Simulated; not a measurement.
For naphthalene C₁₀H₈, PBE (plane waves, PAW) gives:

- volume per atom = 13.03 Å³/atom
- enthalpy of formation = -0.021 eV/atom (from graphite and H₂ gas; static lattice at 0 K, without the zero-point and thermal terms that a measured value includes)

**Question.** What does r²SCAN (plane waves, PAW) give for the same quantities?

**Answer.** 
- equilibrium volume per atom: 9.98 Å³/atom (falls by 23 %)
- formation enthalpy: -0.012 eV/atom (moves by +0.009 eV/atom)

For comparison: equilibrium volume per atom 9.47 Å³/atom (measured, 10 K, zero-point motion not removed, unit-cell volume / atoms in the cell; as tabulated in Loboda et al. (2018), arXiv:1809.09959).

Changes are worked out from the printed values.

Unless a cell is named, each level is at its own relaxed cell.

Caveats: the cell comes from a level without a dispersion term, which matters for the spacing of layers, chains or molecules (PBE, r²SCAN). The program's density-functional and Hartree–Fock values are scalar-relativistic unless marked +SOC, with PAW data made under PBE.
